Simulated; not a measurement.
# C₃H₅FO: a spread of methods and bases, part 2 of 2

Gaussian basis; the settings change from run to run. The steps go on from the part before.

## 9. PBEsol/6-31++G**

This run has a grid of angular degree 23, D3(BJ) with three-body dispersion, the search for lower states set to full.

in.yaml reads:

```yaml
crystal:
  periodic: [false, false, false]
  atoms:
    - {symbol: C, position_ang: [-1.142616, -0.793807, 0.097320]}
    - {symbol: C, position_ang: [-0.200441, 0.234780, 0.621197]}
    - {symbol: C, position_ang: [0.902564, 0.608269, -0.003097]}
    - {symbol: O, position_ang: [1.374815, 0.108832, -1.152088]}
    - {symbol: F, position_ang: [1.711521, 1.555874, 0.492991]}
    - {symbol: H, position_ang: [-2.158174, -0.394566, 0.019322]}
    - {symbol: H, position_ang: [-0.839692, -1.141369, -0.890663]}
    - {symbol: H, position_ang: [-1.190728, -1.664483, 0.758687]}
    - {symbol: H, position_ang: [-0.396709, 0.712456, 1.572615]}
    - {symbol: H, position_ang: [2.022460, 0.722813, -1.513183]}
basis:
  gaussian: {orbitals: "6-31++G**", final_grid: {core_spheres: 8, valence_spheres: 7, degree: 23}}
hamiltonian: {xc: {name: PBEsol}, dispersion: d3bjatm}
scf: {lower_state_search: full}
output: {forces: true}
```

The run is started by

```console
$ dft run in.yaml --threads 4 --pin off --events-out ev --progress --plain --max-ram 10444MiB
```

What it wrote:

```text
Functional definition: PBEsol
  name "PBEsol"
  cite "Perdew et al., Phys. Rev. Lett. 100, 136406 (2008) doi:10.1103/PhysRevLett.100.136406"
  cite "Perdew, Burke & Ernzerhof, Phys. Rev. Lett. 77, 3865 (1996) doi:10.1103/PhysRevLett.77.3865"
  parent pbesol
  exchange = pbesol_x
  correlation = pbesol_c
1196 factors; their error is unknown
mean field evaluation 1: about -7903.7821 eV, gradient 8.1e1 eV
mean field evaluation 2: about -7868.2623 eV, gradient 1.4e2 eV
mean field evaluation 4: about -7918.4178 eV, gradient 1.7e1 eV
mean field evaluation 8: about -7919.0186 eV, gradient 1.8e-1 eV
mean field evaluation 16: about -7918.9489 eV, gradient 2.9e-3 eV
mean field -7918.94886918 eV, -291.0160032860 hartree, gradient 3.6e-5 eV, S^2 0.000000; 0 other end points of the search recorded, 0 dependent functions left out
the calculation of the forces begins
reference -7918.94895079 eV, -291.0160062851 hartree; 20, 20 occupied and 105, 105 virtual orbitals, 1196 factors
Total energy: -7919.00595756 eV, -291.0181012453 hartree
Atom 0 at    -1.142616    -0.793807     0.097320 Å, force     0.160597     0.200248     0.109580 eV/Å
Atom 1 at    -0.200441     0.234780     0.621197 Å, force    -0.699082    -0.364661     0.193730 eV/Å
Atom 2 at     0.902564     0.608269    -0.003097 Å, force     0.181749    -0.068437    -0.338689 eV/Å
Atom 3 at     1.374815     0.108832    -1.152088 Å, force    -0.296799    -0.722404    -0.220502 eV/Å
Atom 4 at     1.711521     1.555874     0.492991 Å, force     0.545834     0.644106     0.341061 eV/Å
Atom 5 at    -2.158174    -0.394566     0.019322 Å, force    -0.403413     0.139933    -0.035141 eV/Å
Atom 6 at    -0.839692    -1.141369    -0.890663 Å, force     0.128001    -0.139746    -0.400590 eV/Å
Atom 7 at    -1.190728    -1.664483     0.758687 Å, force    -0.030856    -0.350750     0.245703 eV/Å
Atom 8 at    -0.396709     0.712456     1.572615 Å, force    -0.087270     0.191211     0.409913 eV/Å
Atom 9 at     2.022460     0.722813    -1.513183 Å, force     0.501240     0.470500    -0.305064 eV/Å
Dipole moment:     0.036894     0.056549    -0.151495 e Å
```

It took 0.5 s on 4 threads of Intel Xeon 6975P-C, shared host.

Largest force 0.911 eV/Å, dipole 0.80 D.

## 10. wB97X-V/def2-TZVPP

This run has multiplicity 3, atoms shaken by 0.08 Å.

in.yaml reads:

```yaml
crystal:
  periodic: [false, false, false]
  atoms:
    - {symbol: C, position_ang: [-1.144563, -0.683951, 0.049025]}
    - {symbol: C, position_ang: [-0.100826, 0.336529, 0.547695]}
    - {symbol: C, position_ang: [0.930091, 0.742761, 0.006058]}
    - {symbol: O, position_ang: [1.265666, 0.068281, -1.425809]}
    - {symbol: F, position_ang: [1.656947, 1.529519, 0.463886]}
    - {symbol: H, position_ang: [-2.229255, -0.516629, 0.010167]}
    - {symbol: H, position_ang: [-0.844749, -1.015156, -0.926149]}
    - {symbol: H, position_ang: [-1.287436, -1.754728, 0.868604]}
    - {symbol: H, position_ang: [-0.412529, 0.735839, 1.597557]}
    - {symbol: H, position_ang: [1.925428, 0.543556, -1.435676]}
basis:
  gaussian: {orbitals: def2-TZVPP}
magnetization: {spin_polarized: true, initial_magnetization: 2}
hamiltonian: {xc: {name: wB97X-V}}
output: {forces: true}
```

Launched as before.

What it wrote:

```text
Functional definition: wB97X-V
  name "wB97X-V"
  cite "Mardirossian & Head-Gordon, Phys. Chem. Chem. Phys. 16, 9904 (2014) doi:10.1039/C3CP54374A"
  cite "Becke, J. Chem. Phys. 107, 8554 (1997) doi:10.1063/1.475007"
  cite "Vydrov & Van Voorhis, J. Chem. Phys. 133, 244103 (2010) doi:10.1063/1.3521275"
  parameter omega = 0.3/bohr
  parameter cx = 0.167
  parameter cx1 = 0.603
  parameter cx2 = 1.194
  parameter css0 = 0.556
  parameter css1 = -0.257
  parameter cos0 = 1.219
  parameter cos1 = -1.850
  parameter b = 6.0
  parameter c = 0.01
  exchange = spin_sum(e_x_unif_sr(omega)*poly(b97_u_x, 1 - cx, cx1, cx2)) + cx*exact_x_sr(omega) + exact_x_lr(omega)
  correlation = spin_sum(e_c_pw_same_spin*poly(b97_u_same, css0, css1))
      + integral(e_c_pw_opposite_spin*poly(b97_u_opposite, cos0, cos1)) + vv10(b, c)
1142 factors; their error is unknown
276 factors; integrals over basis functions are off by at most 1.3e-5 eV
mean field evaluation 1: about -7939.4982 eV, gradient 4.2e1 eV
mean field evaluation 2: about -7933.6082 eV, gradient 5.9e1 eV
mean field evaluation 4: about -7946.3183 eV, gradient 2.7e0 eV
mean field evaluation 8: about -7946.4236 eV, gradient 3.0e-1 eV
mean field evaluation 16: about -7946.4351 eV, gradient 1.9e-1 eV
mean field evaluation 32: about -7946.8614 eV, gradient 2.4e0 eV
mean field -7946.89650993 eV, -292.0430601400 hartree, gradient 2.1e-5 eV, S^2 2.010459; 2 other end points of the search recorded, 0 dependent functions left out
the calculation of the forces begins
reference -7946.89650876 eV, -292.0430600969 hartree; 21, 19 occupied and 204, 206 virtual orbitals, 1142 factors
Total energy: -7946.89650876 eV, -292.0430600969 hartree
Atom 0 at    -1.144563    -0.683951     0.049025 Å, force     1.189783    -1.462498     2.392619 eV/Å
Atom 1 at    -0.100826     0.336529     0.547695 Å, force   -18.712860    -7.004160    10.212445 eV/Å
Atom 2 at     0.930091     0.742761     0.006058 Å, force     6.110566    -3.927590   -15.668948 eV/Å
Atom 3 at     1.265666     0.068281    -1.425809 Å, force   -10.818115    -5.151599     5.162567 eV/Å
Atom 4 at     1.656947     1.529519     0.463886 Å, force     8.204880     7.823298     4.135187 eV/Å
Atom 5 at    -2.229255    -0.516629     0.010167 Å, force     0.248695     1.059037     0.183426 eV/Å
Atom 6 at    -0.844749    -1.015156    -0.926149 Å, force     0.131601    -0.592983    -0.441736 eV/Å
Atom 7 at    -1.287436    -1.754728     0.868604 Å, force     0.980898     2.541858    -2.096219 eV/Å
Atom 8 at    -0.412529     0.735839     1.597557 Å, force     1.053459    -0.588424    -1.961201 eV/Å
Atom 9 at     1.925428     0.543556    -1.435676 Å, force    11.611095     7.303061    -1.918140 eV/Å
Dipole moment:     0.086566     0.235441     0.191522 e Å
```

Run time: 14 s. Hardware: 4 threads of Intel Xeon 6975P-C, shared host; peak memory 1 GiB.

Largest force 22.439 eV/Å, dipole 1.52 D, ⟨S²⟩ 2.010.

## 11. All runs side by side

| level | charge | multiplicity | geometry | functions | energy (eV) | time |
| --- | --- | --- | --- | --- | --- | --- |
| B97M-V/cc-pVTZ | 0 | 1 | scaled | 220 | -7956.583 | 2.9 s |
| r2SCAN0/def2-mTZVPP | 0 | 1 | relaxed | 130 | -7953.829 | 0.55 s |
| BLYP/def2-TZVPD | 0 | 1 | relaxed | 236 | -7957.203 | 1.4 s |
| wB97M-V/6-31G | 0 | 1 | relaxed, point charge | 55 | -7950.445 | 1.2 s |
| rPW86-PBE/def2-TZVPP | 0 | 1 | scaled | 225 | -7965.899 | 4.1 s |
| B97/def2-mTZVPP | 0 | 1 | relaxed | 130 | -7956.183 | 6.5 s |
| BLYP/def2-mTZVP | 0 | 1 | relaxed | 115 | -7956.966 | 2 s |
| PBEsol/6-31++G** | 0 | 1 | relaxed | 125 | -7919.006 | 0.5 s |
| wB97X-V/def2-TZVPP | 0 | 3 | shaken | 225 | -7946.897 | 14 s |

## 12. What came out

The summary covers parts 1 to 2.

| quantity | value |
| --- | --- |
| runs | 9 |
| quickest | PBEsol/6-31++G**, 0.5 s |
| slowest | wB97X-V/def2-TZVPP, 14 s |
| spread of total energies, same state and geometry | 38.2 eV |
| dipole, same state and geometry | 0.72 to 0.80 D |

In words: Run time spans a factor of 27, from PBEsol/6-31++G** to wB97X-V/def2-TZVPP. The jobs differ in tasks and options as well as level. The totals spread over 38 eV; they can't be compared across methods or bases. At that geometry and state the dipole changes by 11 % between the lowest and highest value.
